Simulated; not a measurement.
With PBEsol in a plane-wave PAW code, LiTaO3 in the trigonal phase (R3c; Li on 6a, Ta on 6a, O on 18b) relaxes to a = 5.139 Å, c = 13.766 Å. Ta has 6 nearest neighbours from 1.92 Å (octahedral). Against the elements it lies at -2.73 eV/atom, with no fitted shifts.

It is gapped at this level: 3.79 eV (indirect). HSE06 on the same cell gives 5.37 eV. Gap from PBEsol with spin–orbit coupling: 3.67 eV.

An equation-of-state fit gives a bulk modulus of 122 GPa. The relaxed-ion elastic constants in GPa are C11 = 231, C12 = 50.2, C13 = 82.8, C14 = -10.2, C33 = 273, C44 = 94.0. The elastic constants imply a Debye temperature near 521 K. Perturbation theory gives ε∞ = 5.06 (xx = yy), 5.18 (zz). Born charges are Li +1.12, Ta +7.31, O -2.81 e.

Measured, for comparison: gap (eV) 3.93 [experimental column, as cited; temperature not stated; as given in arXiv:1204.4024] against 3.79 (3.67 with spin–orbit coupling); HSE06 5.37; ΔH_f (eV/atom) -2.94 [room temperature; 298 K; as given in Amanda Wang, Ryan Kingsbury, Matthew McDermott et al., Scientific Reports (2021), doi:10.1038/s41598-021-94550-5] against -2.73. The calculation is for a static lattice.

The PBEsol relaxation kept the symmetry of its start. The run is not spin-polarised. The references are the lowest solids computed at this level, not always the standard phases (solids in place of the gases). Scalar-relativistic: spin–orbit coupling is off unless named, which matters more the heavier the elements.

Potentials: the earlier of the program's two PAW sets. The files were generated under PBE; for other functionals the program regenerates the frozen cores, and for LDA and PBEsol the local potential too.
